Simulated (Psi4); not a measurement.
**CH5N (SMILES CN) at revPBE/aug-cc-pVDZ**

What is the vertical ionisation energy of CH5N at revPBE/aug-cc-pVDZ? 

Program for the calculation: Psi4 1.11.

4 further runs of the same task are left out: 3 that didn't finish, 1 set aside as unsound or not needed.

**Measured values to compare with.**

From NIST CCCBDB, for the gas: dipole moment 1.31 D.

How close the calculation comes is told below.

## 1. The molecule

CH5N: 7 atoms, total charge 0, spin state singlet. As SMILES, `CN`. The shape is that of a PBE0-D4/def2-TZVP optimisation.

Bond lengths: C1–N2 1.453 Å, C1–H3 1.100 Å, C1–H4 1.092 Å, C1–H5 1.092 Å, N2–H6 1.012 Å, N2–H7 1.012 Å. Angles: C1–N2–H6 110.6°, C1–N2–H7 110.6°, N2–C1–H3 115.4°, N2–C1–H4 109.4°, N2–C1–H5 109.4°, H6–N2–H7 106.7°, H3–C1–H4 107.7°, H3–C1–H5 107.7°, H4–C1–H5 106.9°.

## 2. Energy and forces at revPBE/aug-cc-pVDZ

Contents of job.json:

```json
{
 "schema_name": "qcschema_input",
 "schema_version": 1,
 "molecule": {
  "schema_name": "qcschema_molecule",
  "schema_version": 2,
  "symbols": ["C", "N", "H", "H", "H", "H", "H"],
  "geometry": [-0.89535224, -0.2615381, -0.5319579, 1.51480446, 0.73869394, 0.3221983, -1.8602464, -1.52387515, 0.80785792, -0.61831839, -1.30523383, -2.29129293, -2.17412991, 1.30258822, -0.95525656, 2.73632343, -0.68143524, 0.70581271, 1.29691904, 1.73061118, 1.94244948],
  "molecular_charge": 0,
  "molecular_multiplicity": 1,
  "fix_symmetry": "c1"
 },
 "driver": "gradient",
 "model": {
  "method": "revpbe",
  "basis": "aug-cc-pVDZ"
 },
 "keywords": {
  "puream": true,
  "e_convergence": 1e-09,
  "d_convergence": 1e-08,
  "scf_type": "pk",
  "dft_radial_points": 99,
  "dft_spherical_points": 590
 }
}
```

Started as:

```sh
$ psi4 --qcschema job.json -n 1 --memory 1600MB
```

stdout (excerpt; [...] marks lines left out):

```text
[...]
  Running in c1 symmetry.
[...]
  Nuclear repulsion =   42.140878610050962
[...]
  Multiplicity = 1
[...]
  Nalpha       = 9
  Nbeta        = 9
[...]
    Number of basis functions: 91
[...]
   @RKS iter   1:   -95.38468136666624   -6.86823e-02   1.05092e-02 ADIIS/DIIS
[...]
   @RKS iter  11:   -95.84077495575727   -2.67164e-12   2.97575e-09 DIIS
[...]
    Orbital Energies [Eh]
    ---------------------
    Doubly Occupied:
       1A    -13.994143     2A     -9.919859     3A     -0.803980
       4A     -0.596488     5A     -0.441686     6A     -0.394468
       7A     -0.357278     8A     -0.322030     9A     -0.196099
[...]
  @RKS Final Energy:   -95.84077495575727
   => Energetics <=
    Nuclear Repulsion Energy =             42.1408786100509616
    One-Electron Energy =                -211.6834460434814105
    Two-Electron Energy =                  87.8764671849059482
    DFT Exchange-Correlation Energy =     -14.1746747072327501
    Empirical Dispersion Energy =           0.0000000000000000
    VV10 Nonlocal Energy =                  0.0000000000000000
    Total Energy =                        -95.8407749557572686
[...]
 Multipole Moments:
 ------------------------------------------------------------------------------------
     Multipole            Electronic (a.u.)      Nuclear  (a.u.)        Total (a.u.)
 ------------------------------------------------------------------------------------
 L = 1.  Multiply by 2.5417464519 to convert [e a0] to [Debye]
 Dipole X            :          0.9412159           -1.0956830           -0.1544671
 Dipole Y            :          0.4921445           -0.7749266           -0.2827820
 Dipole Z            :          0.1357106            0.2360721            0.3717828
 Magnitude           :                                                    0.4919839
[...]
  -Total Gradient:
     Atom            X                  Y                   Z
    ------   -----------------  -----------------  -----------------
       1        0.003161795865     0.001855017521     0.000161729728
       2       -0.005880031916    -0.007760365289     0.008143954487
       3        0.004949707696     0.005926981249    -0.005824462152
       4       -0.001198621631     0.004738743771     0.008067740299
       5        0.005891187970    -0.007127405625     0.001994882603
       6       -0.007349380787     0.007694802422    -0.002954034368
       7        0.000425725725    -0.005327528865    -0.009589844538
[...]
```

The result, in JSON:

```text
{
 "driver": "gradient",
 "model": {
  "method": "revpbe",
  "basis": "aug-cc-pVDZ"
 },
 "success": true,
 "return_result": [0.0031617958645813182, 0.001855017520884919, 0.00016172972775170547, -0.00588003191581412, -0.007760365288771581, 0.008143954487486782, 0.0049497076955070385, 0.00592698124895584, -0.005824462151883952, -0.0011986216313660883, 0.004738743771167064, 0.008067740298519394, 0.005891187969914183, -0.00712740562543189, 0.001994882603228311, -0.0073493807866482075, 0.007694802422358371, -0.0029540343675914515, 0.0004257257250463928, -0.005327528865300635, -0.009589844537972292],
 "properties": {
  "calcinfo_nbasis": 91,
  "calcinfo_nmo": 91,
  "calcinfo_nalpha": 9,
  "calcinfo_nbeta": 9,
  "calcinfo_natom": 7,
  "nuclear_repulsion_energy": 42.14087861005096,
  "return_energy": -95.84077495575727,
  "return_gradient": [0.0031617958645813182, 0.001855017520884919, 0.00016172972775170547, -0.00588003191581412, -0.007760365288771581, 0.008143954487486782, 0.0049497076955070385, 0.00592698124895584, -0.005824462151883952, -0.0011986216313660883, 0.004738743771167064, 0.008067740298519394, 0.005891187969914183, -0.00712740562543189, 0.001994882603228311, -0.0073493807866482075, 0.007694802422358371, -0.0029540343675914515, 0.0004257257250463928, -0.005327528865300635, -0.009589844537972292],
  "scf_one_electron_energy": -211.6834460434814,
  "scf_two_electron_energy": 87.87646718490595,
  "scf_xc_energy": -14.17467470723275,
  "scf_dipole_moment": [-0.1544670693277993, -0.28278203341492925, 0.37178275507480224],
  "scf_total_energy": -95.84077495575727,
  "scf_total_gradient": [0.0031617958645813182, 0.001855017520884919, 0.00016172972775170547, -0.00588003191581412, -0.007760365288771581, 0.008143954487486782, 0.0049497076955070385, 0.00592698124895584, -0.005824462151883952, -0.0011986216313660883, 0.004738743771167064, 0.008067740298519394, 0.005891187969914183, -0.00712740562543189, 0.001994882603228311, -0.0073493807866482075, 0.007694802422358371, -0.0029540343675914515, 0.0004257257250463928, -0.005327528865300635, -0.009589844537972292],
  "scf_iterations": 11
 }
}
```

It took 73 s on 1 thread of Intel Xeon at 2.50GHz (Skylake/Cascade Lake), shared host; peak memory 0.91 GiB.

## 3. The doublet cation: the energy at U-revPBE/aug-cc-pVDZ

Contents of calc.dat:

```
memory 1600 mb

molecule mol {
  1 2
  C     -0.473800    -0.138400    -0.281500
  N      0.801600     0.390900     0.170500
  H     -0.984400    -0.806400     0.427500
  H     -0.327200    -0.690700    -1.212500
  H     -1.150500     0.689300    -0.505500
  H      1.448000    -0.360600     0.373500
  H      0.686300     0.915800     1.027900
  units angstrom
  symmetry c1
}

set {
  basis                aug-cc-pVDZ
  reference            uks
  puream               true
  e_convergence        1e-09
  d_convergence        1e-08
  scf_type             pk
  dft_radial_points    99
  dft_spherical_points 590
  maxiter              100
}

E, wfn = energy('revpbe', return_wfn=True)
oeprop(wfn, 'QUADRUPOLE', 'MAYER_INDICES', 'MULLIKEN_CHARGES', title='REVPBE')
```

Started as:

```sh
$ psi4 -i calc.dat -o calc.out -n 1
```

calc.out (excerpt; [...] marks lines left out):

```text
[...]
  Running in c1 symmetry.
[...]
  Nuclear repulsion =   42.140878598199343
[...]
  Multiplicity = 2
[...]
  Nalpha       = 9
  Nbeta        = 8
[...]
    Number of basis functions: 91
[...]
   @UKS iter   1:   -95.29310051815828    2.28985e-02   6.96546e-03 ADIIS/DIIS
[...]
   @UKS iter  12:   -95.49384131344829   -7.81597e-13   2.20805e-09 DIIS
[...]
   @S^2 Observed:                7.528480667E-01
[...]
  @UKS Final Energy:   -95.49384131344829
   => Energetics <=
    Nuclear Repulsion Energy =             42.1408785981993432
    One-Electron Energy =                -206.0046287825014701
    Two-Electron Energy =                  82.2243149350520071
    DFT Exchange-Correlation Energy =     -13.8544060641981748
    Empirical Dispersion Energy =           0.0000000000000000
    VV10 Nonlocal Energy =                  0.0000000000000000
    Total Energy =                        -95.4938413134482857
[...]
 Multipole Moments:
 ------------------------------------------------------------------------------------
     Multipole            Electronic (a.u.)      Nuclear  (a.u.)        Total (a.u.)
 ------------------------------------------------------------------------------------
 L = 1.  Multiply by 2.5417464519 to convert [e a0] to [Debye]
 Dipole X            :          1.2468416           -1.0956830            0.1511586
 Dipole Y            :          0.6061372           -0.7749266           -0.1687894
 Dipole Z            :          0.2691742            0.2360722            0.5052463
 Magnitude           :                                                    0.5537261
 L = 2.  Multiply by 1.3450342976 to convert [e a0^2] to [Debye ang]
 Quadrupole XX       :        -42.9017892           37.4964669           -5.4053224
 Quadrupole XY       :         -9.4327229            9.6741715            0.2414487
[...]
  Mulliken Charges: (a.u.)
   Center  Symbol    Alpha    Beta     Spin     Total
       1     C     2.51462  2.53010 -0.01548  0.95528
       2     N     3.85153  3.00569  0.84583  0.14278
       3     H     0.58780  0.43466  0.15314 -0.02246
       4     H     0.57703  0.55384  0.02319 -0.13088
       5     H     0.57709  0.55387  0.02322 -0.13096
       6     H     0.44599  0.46095 -0.01496  0.09306
       7     H     0.44593  0.46088 -0.01495  0.09319
   Total alpha =  9.00000, Total beta =  8.00000, Total charge =  1.00000
  Mayer Bond Indices:
[...]
```

Run time: 78 s. Hardware: 1 thread of Intel Xeon at 2.50GHz (Skylake/Cascade Lake), shared host; peak memory 0.91 GiB.

## 4. Outcome

At revPBE/aug-cc-pVDZ:

```
                                          quantity         value
                        singlet CH5N: total energy  -95.84077 Eh
                       singlet CH5N: dipole moment        1.25 D
                         singlet CH5N: HOMO energy      -5.34 eV
                         singlet CH5N: LUMO energy      -0.64 eV
                       singlet CH5N: HOMO–LUMO gap       4.70 eV
            singlet CH5N: largest force on an atom    0.653 eV/Å
                      doublet cation: total energy  -95.49384 Eh
doublet cation: HOMO energy (highest over α and β)     -15.56 eV
 doublet cation: LUMO energy (lowest over α and β)     -13.46 eV
                              doublet cation: ⟨S²⟩         0.753
vertical ionisation energy (to the doublet cation)      9.441 eV
```

In words: The vertical ionisation energy comes to 9.44 eV (911 kJ/mol). The largest force (singlet CH5N) is 0.65 eV/Å: the shape isn't a stationary point for this species at this level. The negative HOMO energy of the first species, 5.34 eV, lies 4.10 eV below that difference. At revPBE/aug-cc-pVDZ: The measured dipole moment is 1.31 D (NIST CCCBDB); the computed value is 0.06 D (5 %) too low. Mulliken charges (doublet cation) run from -0.13 on H5 to +0.96 on C1; in a basis this large or diffuse they mean little.
